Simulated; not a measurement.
# [SiBr3]-: single points with varied inputs

Aim: run [SiBr3]- under a spread of inputs, and see what each costs and gives.

Computed with an electronic-structure code, Gaussian basis. Level: the settings change from run to run.

## (1) The relaxed structure

An earlier PBE-D4/def2-SVPD relaxation fixed the geometry.

4 atoms, charge -1, spin multiplicity 1.

Atoms are counted from 1 here; the program's logs count them from 0.

Bond lengths: Si1–Br2 2.421 Å, Si1–Br3 2.421 Å, Si1–Br4 2.421 Å. Angles: Br2–Si1–Br3 98.7°, Br2–Si1–Br4 98.7°, Br3–Si1–Br4 98.7°.

Geometry (Å):

```xyz
4

Si   -0.0052    0.0045    0.8750
Br    2.1226   -0.0323   -0.2789
Br   -1.0319    1.8507   -0.3074
Br   -1.0855   -1.8229   -0.2887
```

## (2) RPBE/aug-cc-pVTZ

This run has atoms shaken by 0.08 Å, finite nuclei, a point charge of 1.00 e beside it.

The input, in.yaml:

```yaml
crystal:
  periodic: [false, false, false]
  atoms:
    - {symbol: Si, position_ang: [0.011861, 0.009234, 0.908052]}
    - {symbol: Br, position_ang: [2.162931, -0.091053, -0.294972]}
    - {symbol: Br, position_ang: [-0.960189, 1.856073, -0.214294]}
    - {symbol: Br, position_ang: [-1.159240, -1.869578, -0.279647]}
basis:
  gaussian: {orbitals: aug-cc-pVTZ, nuclear_model: gaussian, point_charges: [{charge: 1.00, position_ang: [6.645, 0.608, 0.284]}]}
total_charge: -1
hamiltonian: {xc: {name: RPBE}}
output: {forces: true}
```

On the command line:

```console
> dft run in.yaml --threads 4 --pin off --events-out ev --progress --plain --max-ram 3916MiB
```

Standard output:

```text
Functional definition: RPBE
  name "RPBE"
  cite "Hammer, Hansen & Nørskov, Phys. Rev. B 59, 7413 (1999) doi:10.1103/PhysRevB.59.7413"
  cite "Perdew, Burke & Ernzerhof, Phys. Rev. Lett. 77, 3865 (1996) doi:10.1103/PhysRevLett.77.3865"
  parameter kappa = 0.804
  parameter beta = 0.06672455060314922
  exchange = rpbe_x(kappa = kappa, mu = beta*pi^2/3)
  correlation = pbe_c(beta = beta)
1651 factors; their error is unknown
mean field evaluation 1: about -218013.5795 eV, gradient 2.3e1 eV
mean field evaluation 2: about -218012.9109 eV, gradient 2.5e1 eV
mean field evaluation 4: about -218014.2654 eV, gradient 1.3e0 eV
mean field evaluation 8: about -218014.2709 eV, gradient 3.9e-2 eV
mean field evaluation 16: about -218014.2548 eV, gradient 3.9e-5 eV
mean field -218014.25476253 eV, -8011.8760871535 hartree, gradient 3.9e-5 eV, S^2 0.000000; 0 other end points of the search recorded, 0 dependent functions left out
the calculation of the forces begins
reference -218014.25481252 eV, -8011.8760889906 hartree; 60, 60 occupied and 167, 167 virtual orbitals, 1651 factors
Total energy: -218014.25481252 eV, -8011.8760889906 hartree
Atom 0 at     0.011861     0.009234     0.908052 Å, force    -0.498676    -0.540506    -0.098094 eV/Å
Atom 1 at     2.162931    -0.091053    -0.294972 Å, force     0.693117     0.043632    -0.108051 eV/Å
Atom 2 at    -0.960189     1.856073    -0.214294 Å, force    -0.004935     0.093667    -0.045058 eV/Å
Atom 3 at    -1.159240    -1.869578    -0.279647 Å, force     0.339222     0.475367     0.304818 eV/Å
Dipole moment:    -0.697222     0.091792     0.039793 e Å
```

Wall time 4.7 s (4 threads of Arm Neoverse V1, shared host).

Largest force 0.742 eV/Å.

## (3) PBE0/def2-TZVP

Options: relativity set to none.

The input, in.yaml:

```yaml
crystal:
  periodic: [false, false, false]
  atoms:
    - {symbol: Si, position_ang: [-0.005193, 0.004507, 0.874978]}
    - {symbol: Br, position_ang: [2.122611, -0.032275, -0.278946]}
    - {symbol: Br, position_ang: [-1.031934, 1.850670, -0.307358]}
    - {symbol: Br, position_ang: [-1.085484, -1.822902, -0.288675]}
basis:
  gaussian: {orbitals: def2-TZVP}
total_charge: -1
hamiltonian: {xc: {name: PBE0}, pseudopotentials: {relativity: none}}
scf: {omitted_lower_state_checks: [starts]}
output: {forces: true}
```

The command is unchanged.

Standard output:

```text
Functional definition: PBE0
  name "PBE0"
  cite "Adamo & Barone, J. Chem. Phys. 110, 6158 (1999) doi:10.1063/1.478522"
  cite "Perdew, Burke & Ernzerhof, Phys. Rev. Lett. 77, 3865 (1996) doi:10.1103/PhysRevLett.77.3865"
  parent pbe
  parameter a = 0.25
  parameter kappa = 0.804
  parameter beta = 0.06672455060314922
  exchange = (1 - a)*pbe_x(kappa = kappa, mu = beta*pi^2/3) + a*exact_x
  correlation = pbe_c(beta = beta)
these checks for a lower state are left out or cut short: starts
1507 factors; their error is unknown
mean field evaluation 1: about -217993.1409 eV, gradient 1.9e1 eV
mean field evaluation 2: about -217992.8009 eV, gradient 1.9e1 eV
mean field evaluation 4: about -217993.6803 eV, gradient 5.4e-1 eV
mean field evaluation 8: about -217995.0228 eV, gradient 6.6e-1 eV
mean field evaluation 16: about -217995.0231 eV, gradient 4.7e-5 eV
mean field -217995.02309722 eV, -8011.1693364891 hartree, gradient 4.7e-5 eV, S^2 0.000000; 0 other end points of the search recorded, 0 dependent functions left out
the calculation of the forces begins
reference -217995.02312224 eV, -8011.1693374085 hartree; 60, 60 occupied and 121, 121 virtual orbitals, 1507 factors
Total energy: -217995.02312224 eV, -8011.1693374085 hartree
Atom 0 at    -0.005193     0.004507     0.874978 Å, force     0.002493    -0.002050    -0.412586 eV/Å
Atom 1 at     2.122611    -0.032275    -0.278946 Å, force    -0.280462     0.004692     0.135869 eV/Å
Atom 2 at    -1.031934     1.850670    -0.307358 Å, force     0.135411    -0.243542     0.139614 eV/Å
Atom 3 at    -1.085484    -1.822902    -0.288675 Å, force     0.142558     0.240900     0.137103 eV/Å
Dipole moment:    -0.000021     0.000048     0.005448 e Å
Checks for a lower state left out: starts
```

Wall time 4.4 s (4 threads of Arm Neoverse V1, shared host); peak memory 0.7 GiB.

Largest force 0.413 eV/Å.

## (4) PBE0/def2-mTZVPP

This run has the search for lower states set to off.

in.yaml, as its differences from that of step 3:

```diff
@@ -8,6 +8,6 @@
 basis:
-  gaussian: {orbitals: def2-TZVP}
+  gaussian: {orbitals: def2-mTZVPP}
 total_charge: -1
-hamiltonian: {xc: {name: PBE0}, pseudopotentials: {relativity: none}}
-scf: {omitted_lower_state_checks: [starts]}
+hamiltonian: {xc: {name: PBE0}}
+scf: {lower_state_search: off}
 output: {forces: true}
```

Same command.

Standard output:

```text
Functional definition: PBE0
  name "PBE0"
  cite "Adamo & Barone, J. Chem. Phys. 110, 6158 (1999) doi:10.1063/1.478522"
  cite "Perdew, Burke & Ernzerhof, Phys. Rev. Lett. 77, 3865 (1996) doi:10.1103/PhysRevLett.77.3865"
  parent pbe
  parameter a = 0.25
  parameter kappa = 0.804
  parameter beta = 0.06672455060314922
  exchange = (1 - a)*pbe_x(kappa = kappa, mu = beta*pi^2/3) + a*exact_x
  correlation = pbe_c(beta = beta)
these checks for a lower state are left out or cut short: stability, starts, cluster_reference, orbital_swaps, neighbouring_geometries, increment
1205 factors; integrals over basis functions are off by at most 4.6e-4 eV
mean field evaluation 1: about -217994.2227 eV, gradient 1.9e1 eV
mean field evaluation 2: about -217993.9301 eV, gradient 1.8e1 eV
mean field evaluation 4: about -217994.7992 eV, gradient 5.0e-1 eV
mean field evaluation 8: about -217994.8014 eV, gradient 2.2e-2 eV
mean field evaluation 16: about -217994.8014 eV, gradient 2.3e-6 eV
mean field -217994.80141627 eV, -8011.1611898643 hartree, gradient 2.3e-6 eV, S^2 0.000000; 0 other end points of the search recorded, 0 dependent functions left out
the calculation of the forces begins
reference -217994.80144131 eV, -8011.1611907846 hartree; 60, 60 occupied and 75, 75 virtual orbitals, 1205 factors
Total energy: -217994.80144131 eV, -8011.1611907846 hartree
Atom 0 at    -0.005193     0.004507     0.874978 Å, force     0.001677    -0.001357    -0.276189 eV/Å
Atom 1 at     2.122611    -0.032275    -0.278946 Å, force    -0.169572     0.002851     0.091064 eV/Å
Atom 2 at    -1.031934     1.850670    -0.307358 Å, force     0.081766    -0.147172     0.093328 eV/Å
Atom 3 at    -1.085484    -1.822902    -0.288675 Å, force     0.086128     0.145678     0.091797 eV/Å
Dipole moment:    -0.000163     0.000172     0.029473 e Å
Checks for a lower state left out: stability, starts, cluster_reference, orbital_swaps, neighbouring_geometries, increment
```

Wall time 2 s (4 threads of Arm Neoverse V1, shared host).

Largest force 0.276 eV/Å.

## (5) B2GP-PLYP/def2-SVPD

Options: density fitting with def2-universal-jkfit.

in.yaml, as its differences from that of step 4:

```diff
@@ -8,6 +8,6 @@
 basis:
-  gaussian: {orbitals: def2-mTZVPP}
+  gaussian: {orbitals: def2-SVPD, fitting: {mean_field: def2-universal-jkfit}}
 total_charge: -1
-hamiltonian: {xc: {name: PBE0}}
-scf: {lower_state_search: off}
+hamiltonian: {xc: {name: B2GP-PLYP}}
+scf: {omitted_lower_state_checks: [starts]}
 output: {forces: true}
```

Same command.

Standard output:

```text
Functional definition: B2GP-PLYP
  name "B2GP-PLYP"
  cite "Karton, Tarnopolsky, Lamère, Schatz & Martin, J. Phys. Chem. A 112, 12868 (2008) doi:10.1021/jp801805p"
  cite "Becke, Phys. Rev. A 38, 3098 (1988) doi:10.1103/PhysRevA.38.3098"
  cite "Lee, Yang & Parr, Phys. Rev. B 37, 785 (1988) doi:10.1103/PhysRevB.37.785"
  parameter a = 0.65
  parameter c = 0.36
  exchange = (1 - a)*b88_x + a*exact_x
  correlation = (1 - c)*lyp_c + c*(mp2_os + mp2_ss)
these checks for a lower state are left out or cut short: starts
926 factors; integrals over basis functions are off by at most 1.3e-1 eV
mean field evaluation 1: about -217936.0810 eV, gradient 1.9e1 eV
mean field evaluation 2: about -217936.0807 eV, gradient 1.9e1 eV
mean field evaluation 4: about -217937.3144 eV, gradient 1.8e0 eV
mean field evaluation 8: about -217937.3240 eV, gradient 3.1e-2 eV
mean field evaluation 16: about -217937.3241 eV, gradient 7.5e-6 eV
mean field -217937.32405981 eV, -8009.0489359742 hartree, gradient 7.5e-6 eV, S^2 0.000000; 0 other end points of the search recorded, 0 dependent functions left out
32 core orbitals not correlated: weight in the atoms' cores, before any rotation towards them, 1.000 or more for the frozen orbitals, at most 0.000 for the correlated occupied ones
reference -217937.32416799 eV, -8009.0489399497 hartree; 28, 28 occupied and 87, 87 virtual orbitals, 926 factors
second order -25.17646387 eV of doubles, -0.00000000 eV of singles
the calculation of the forces begins
Total energy: -217946.38769498 eV, -8009.3820184232 hartree
Atom 0 at    -0.005193     0.004507     0.874978 Å, force     0.000637    -0.000536    -0.106205 eV/Å
Atom 1 at     2.122611    -0.032275    -0.278946 Å, force    -0.097260     0.001488     0.034823 eV/Å
Atom 2 at    -1.031934     1.850670    -0.307358 Å, force     0.046999    -0.084620     0.036122 eV/Å
Atom 3 at    -1.085484    -1.822902    -0.288675 Å, force     0.049624     0.083668     0.035260 eV/Å
Dipole moment:    -0.000139     0.000152     0.025522 e Å
Checks for a lower state left out: starts
```

Wall time 8.5 s (4 threads of Arm Neoverse V1, shared host).

Largest force 0.106 eV/Å.

## (6) All runs side by side

```csv
level,charge,multiplicity,geometry,functions,energy (eV),time
RPBE/aug-cc-pVTZ,-1,1,"shaken, point charge",227,-218014.255,4.7 s
PBE0/def2-TZVP,-1,1,relaxed,181,-217995.023,4.4 s
PBE0/def2-mTZVPP,-1,1,relaxed,135,-217994.801,2 s
B2GP-PLYP/def2-SVPD,-1,1,relaxed,147,-217946.388,8.5 s
```

## (7) Outcome

```
                                         quantity                       value
                                             runs                           4
                                         quickest       PBE0/def2-mTZVPP, 2 s
                                          slowest  B2GP-PLYP/def2-SVPD, 8.5 s
spread of total energies, same state and geometry                     48.6 eV
```

What this shows: B2GP-PLYP/def2-SVPD took 4 times as long as PBE0/def2-mTZVPP. The jobs differ in tasks and options as well as level. The totals spread over 49 eV; they can't be compared across methods or bases. At the PBE-D4/def2-SVPD geometry and in the same state, the sound runs without point charges leave forces up to 0.41 eV/Å (PBE0/def2-TZVP).
